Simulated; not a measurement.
**How hard is it to compress?**

Candidates compared on computed values. Bulk modulus and its pressure derivative give the pressure that a small compression needs; a soft, simple solid makes a sensitive pressure gauge, a stiff one a good anvil or seat.

The yardstick is NaCl. Hydrostatic compression by 2 % of the volume (V₀/V = 1.0204), no change of phase.

Computed with a plane-wave PAW program. B₀, B₀′: r²SCAN, Birch–Murnaghan fit of energy against volume; volume per atom: r²SCAN, relaxed cell.

Model: linear estimate = B₀ × compression; P = (B₀/B₀′)[(V₀/V)^B₀′ − 1]; modulus under load = B₀ + B₀′P; relative pressure = P/P_ref.

| crystal | B₀ (GPa) | B₀′ | V (Å³/atom) | measured B₀ (GPa) | linear estimate (GPa) | Murnaghan pressure (GPa) | modulus there (GPa) | pressure (relative) |
|---|---|---|---|---|---|---|---|---|
| TiAl (P4/mmm) | 121 | 3.9 | 16.05 | – | 2.4 | 2.542 | 131 | 4.4 |
| 6H-AlN | 210 | 3.8 | 10.42 | – | 4.2 | 4.408 | 227 | 7.6 |
| CuAl2 (I4/mcm) | 114 | 4.5 | 14.40 | – | 2.3 | 2.410 | 125 | 4.1 |
| CoAl (CsCl type) | 194 | 4.5 | 11.26 | 162 | 3.9 | 4.101 | 212 | 7.0 |
| Cu3Sn (P6₃/mmc, hP8) | 122 | 5.5 | 14.05 | – | 2.4 | 2.606 | 136 | 4.5 |
| TiAl3 (Cu3Au type) | 116 | 4.0 | 15.47 | – | 2.3 | 2.440 | 126 | 4.2 |
| FeNi3 (Cu3Au type) | 212 | 4.7 | 10.85 | – | 4.2 | 4.491 | 233 | 7.7 |
| AuZn (CsCl type) | 135 | 5.4 | 15.61 | 131 | 2.7 | 2.880 | 151 | 4.9 |
| TiCo (CsCl type) | 161 | 4.3 | 13.35 | 154 | 3.2 | 3.397 | 176 | 5.8 |
| sapphire (α-Al2O3) | 256 | 3.9 | 8.50 | – | 5.1 | 5.379 | 277 | 9.2 |
| PtAl2 (Fm-3m) | 142 | 4.4 | 17.15 | – | 2.8 | 2.999 | 155 | 5.1 |
| NaCl (rock salt), reference | 27.5 | 4.7 | 22.04 | 27.6 | 0.55 | 0.5826 | 30.2 | 1.00 |

Model phases, started by placing the elements on a structure type or from a typed cell, with no claim that they are known: 6H-AlN. Runs started from generated or typed cells of the structure named: TiAl; CuAl2; sapphire; NaCl. CoAl was started from a CuAu-type cell, which relaxed to the CsCl type. No claim is made that these are known or stable phases: Cu3Sn (P6₃/mmc, hP8); TiAl3 (Cu3Au type). Over 15 meV/atom above the lowest phase of their formula at hand: 6H-AlN (17 meV/atom, r²SCAN), CuAl2 (51 meV/atom, r²SCAN), TiAl3 (Cu3Au type) (23 meV/atom, r²SCAN). In reality, CuAl2 in I4/mcm is the equilibrium θ phase of the Al–Cu system, so its place above another phase is a computed static-lattice result, not the observed order. Magnetic states: CoAl ferromagnetic, as set for this run; FeNi3 ferromagnetic, the lowest of the collinear orders tried; TiCo ferrimagnetic, the lowest of the collinear orders tried. Magnetic at some levels of our runs and not at others: CoAl. In reality, well-ordered CoAl and TiCo are paramagnetic metals without ordered moments, so the magnetic order in these two rows is a product of the functional. Functionals of the SCAN family are commonly reported to give itinerant 3d magnets too large moments. Spin–orbit coupling is left out unless named.

Arithmetic for CoAl:

- linear estimate: 194 × 2/100 = 3.9 GPa
- P = (194/4.5) × (1.0204^4.5 − 1) = 4.101 GPa
- modulus there: 194 + 4.5 × 4.101 = 212 GPa
- relative pressure: 4.101/0.5826 = 7.0

In order of relative pressure, highest first: sapphire (9.2 ± 0.83), FeNi3 (7.7 ± 0.69) ≈ 6H-AlN (7.6 ± 0.68) ≈ CoAl (7.0 ± 0.63), TiCo (5.8 ± 0.53) ≈ PtAl2 (5.1 ± 0.46) ≈ AuZn (4.9 ± 0.45) ≈ Cu3Sn (P6₃/mmc, hP8) (4.5 ± 0.40) ≈ TiAl (4.4 ± 0.39) ≈ TiAl3 (Cu3Au type) (4.2 ± 0.38) ≈ CuAl2 (4.1 ± 0.37), NaCl (1.00 ± 0.090). The ± follows from allowances picked for this note (B₀ 9 %, the scatter of the misses shown about their mean, B₀′ 0.4), carried to first order and added in quadrature, each row's own inputs moving alone; ≈ joins neighbours closer than their two ± added in quadrature. At the edge of that rule, so that a last digit could turn the call: PtAl2 and TiCo.

B₀ falls with volume per atom in these rows (rank correlation −0.80 over 12 rows). The usual reason: a modulus is an energy per volume, so compact lattices are stiff.

B₀, computed minus measured: CoAl +20 %, AuZn +3 %, TiCo +5 %, NaCl 0 %. With the measured B₀ in place of the computed one, relative pressure becomes CoAl 5.9, TiCo 5.6, AuZn 4.8, NaCl 1.00, the same order as before. The measured values are not all on one basis (see the sources).

B₀′ is the least certain number of such a fit, often by half a unit. Where several phases of a formula are at hand, those over 0.1 eV/atom above the lowest were not drawn (by r²SCAN where it compared them, else by the largest value; a layered or molecular lowest phase counts only with a dispersion term); other phases could lie lower still. Rows are perfect crystals in the structures named, stable or not; films, defects and interfaces will differ. Rows were sampled with a lean to familiar crystals, related or not, whatever their agreement with measurement; tables with many equal figures were not kept. Limits of the draw: no layered crystals, B₀′ of 2 to 8; no unfamiliar magnets, and cubic perovskites only if shown or known to be stable. As a rule kept out of such tables: 4f compounds, open-shell compounds run without a Hubbard term, cells found unstable in the tests at hand, cells close to a higher symmetry, and runs set to a pressure or over 12 % in volume from the crystal's fullest run. A dash marks a value that is not given here.

A measured value of the kinds listed is shown where the reference table holds a checked lead value of that kind for the structure, not marked there as doubtful, approximate or recalled, whatever its agreement with ours; values from the Materials Project, the COD, web pages and sources after 2024 are not used, and direct gaps only where our runs find the gap direct. Measured values: CoAl B₀ (room temperature), TiCo B₀ (room temperature), as given in arXiv:1910.09660. AuZn B₀ (temperature not stated), as given in Nepal et al. 2020, arXiv:2007.11150. NaCl B₀ (static lattice; 0 K value with the zero-point phonon effect removed), as given in Mejia-Rodriguez et al. 2018, arXiv:1807.09216. Differences from them hold thermal and zero-point effects unless the basis says static lattice.
